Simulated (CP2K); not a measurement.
# GFN1-xTB run of CHN (hydrogen cyanide)

Aim: the vertical singlet–triplet gap of CHN (hydrogen cyanide) at GFN1-xTB, from 2 runs. 

The calculation is run with CP2K 2026.2.

**What was measured.**

From NIST CCCBDB, for the gas: dipole moment 2.98 D.

The runs below try to reproduce these values; the comparison stands at the end.

## 1. Starting point

CHN has 3 atoms, charge 0, and is taken as a singlet. SMILES: `C#N`. The shape is that of a PBE0-D4/def2-TZVP optimisation.

Bond lengths: C1–N2 1.146 Å, C1–H3 1.069 Å. Angles: N2–C1–H3 180.0°.

## 2. A single-point energy at GFN1-xTB

The input, mol.inp:

```
&force_eval
 method Quickstep
 &dft
  &qs
   method XTB
   eps_default 1.0E-10
   &xtb
    gfn_type 1
    check_atomic_charges F
   &end xtb
  &end qs
  &poisson
   periodic NONE
   poisson_solver ANALYTIC
  &end poisson
  &scf
   scf_guess ATOMIC
   eps_scf 1.0E-07
   max_scf 40
   &ot
    minimizer DIIS
    preconditioner FULL_SINGLE_INVERSE
   &end ot
   &outer_scf
    eps_scf 1.0E-07
    max_scf 5
   &end outer_scf
  &end scf
  &print
   &moments
    periodic F
    reference COM
    max_moment 1
   &end moments
   &mo_cubes
    nlumo 1
    nhomo -1
    write_cube F
   &end mo_cubes
   &hirshfeld OFF
   &end hirshfeld
  &end print
 &end dft
 ! atoms, cell and kinds
 &subsys
  &cell
   abc 10.5 12.1 10.5
   periodic NONE
  &end cell
  &coord
   UNIT bohr
   C     -0.0105825    -0.0461093    -0.0105825
   N      0.4762110     2.0049994     0.4822581
   H     -0.4656285    -1.9588901    -0.4714867
  &end coord
  &topology
   &center_coordinates
   &end center_coordinates
  &end topology
 &end subsys
&end force_eval

&global
 project_name mol
 run_type ENERGY
 print_level MEDIUM
&end global
```

Run with:

```sh
$ OMP_NUM_THREADS=1 cp2k.psmp mol.inp > mol.out
```

Output:

```text
CP2K| version string:                                       CP2K version 2026.2
 CP2K| Input file name                                                   mol.inp

[... 52 lines left out ...]
 xTB| tblite SCC mixer weight factor:                                  1.000E-02
[... 147 lines left out ...]
  Core Hamiltonian energy:                                     -5.91206645842666
[... 2 lines left out ...]
  DFTB3 3rd order energy:                                       0.00022383697427
[... 5 lines left out ...]
  outer SCF iter =    1 RMS gradient =   0.26E-07 energy =         -5.7827269820
[... 11 lines left out ...]
 TB_DIPOLE| Ref. Point [Bohr]      10.14051246      12.35538901      10.14333361
[... 2 lines left out ...]
 TB_DIPOLE| Derivative [a.u.]       0.00000000       0.00000000       0.00000000
[... 57 lines left out ...]
 -------------------------------------------------------------------------------
```

It took 0.88 s on 1 thread of AMD EPYC 9R45 (Zen 5), shared host; peak memory 0.2 GiB.

## 3. The triplet at the same level

The input, qs.inp:

```
&FORCE_EVAL
  METHOD QUICKSTEP
  &DFT
    MULTIPLICITY 3
    UKS T
    &QS
      METHOD XTB
      EPS_DEFAULT 1.0E-10
      &XTB
        GFN_TYPE 1
        CHECK_ATOMIC_CHARGES F
      &END
    &END
    &POISSON
      PERIODIC NONE
      POISSON_SOLVER ANALYTIC
    &END
    &SCF
      SCF_GUESS ATOMIC
      EPS_SCF 1.0E-07
      MAX_SCF 40
      &OT
        MINIMIZER DIIS
        PRECONDITIONER FULL_SINGLE_INVERSE
      &END
      &OUTER_SCF
        EPS_SCF 1.0E-07
        MAX_SCF 5
      &END
    &END
    &PRINT
      &MOMENTS
        PERIODIC F
        REFERENCE COM
        MAX_MOMENT 1
      &END
      &MO_CUBES
        NLUMO 1
        NHOMO -1
        WRITE_CUBE F
      &END
      &HIRSHFELD OFF
      &END
    &END
  &END
  &SUBSYS
    &CELL
      ABC 10.5 12.1 10.5
      PERIODIC NONE
    &END
    &COORD
      UNIT bohr
      C     -0.0105825    -0.0461093    -0.0105825
      N      0.4762110     2.0049994     0.4822581
      H     -0.4656285    -1.9588901    -0.4714867
    &END
    &TOPOLOGY
      &CENTER_COORDINATES
      &END
    &END
  &END
&END
&GLOBAL
  PROJECT qs
  RUN_TYPE ENERGY
  PRINT_LEVEL MEDIUM
&END
```

Run with:

```sh
$ OMP_NUM_THREADS=1 cp2k.psmp -i qs.inp > qs.out 2>&1
```

Output:

```text
CP2K| version string:                                       CP2K version 2026.2
 CP2K| Input file name                                                    qs.inp

[... 52 lines left out ...]
 xTB| tblite SCC mixer weight factor:                                  1.000E-02
[... 155 lines left out ...]
  Core Hamiltonian energy:                                     -5.64098936772585
[... 2 lines left out ...]
  DFTB3 3rd order energy:                                      -0.00000319854428
[... 5 lines left out ...]
  outer SCF iter =    1 RMS gradient =   0.59E-07 energy =         -5.5165435739
[... 11 lines left out ...]
 TB_DIPOLE| Ref. Point [Bohr]      10.14051246      12.35538901      10.14333361
[... 2 lines left out ...]
 TB_DIPOLE| Derivative [a.u.]       0.00000000       0.00000000       0.00000000
[... 62 lines left out ...]
 -------------------------------------------------------------------------------
```

It took 1.1 s on 1 thread of AMD EPYC 9R45 (Zen 5), shared host; peak memory 0.2 GiB.

## 4. Outcome

At GFN1-xTB:

| quantity | value |
| --- | --- |
| singlet: total energy | -5.78273 Eh |
| singlet: dipole moment (from atomic charges alone) | 1.71 D |
| singlet: HOMO energy | -13.79 eV |
| singlet: dispersion energy | -0.83 kJ/mol |
| triplet: total energy | -5.51654 Eh |
| triplet: dipole moment (from atomic charges alone) | 1.55 D |
| triplet: HOMO energy (highest over α and β) | -6.42 eV |
| triplet: dispersion energy | -0.83 kJ/mol |
| vertical energy of the triplet above the singlet | 7.243 eV |

In words: The method runs without spin polarisation, so open shells lack the exchange term that lowers high spin: such gaps come out too high and can have the wrong sign. At this shape the triplet lies 7.24 eV (167 kcal/mol) above the singlet. Mulliken charges (singlet) run from -0.25 on N2 to +0.19 on C1. Experiment gives 2.98 D for the dipole moment (NIST CCCBDB), so the computed value is 1.27 D (43 %) too low.
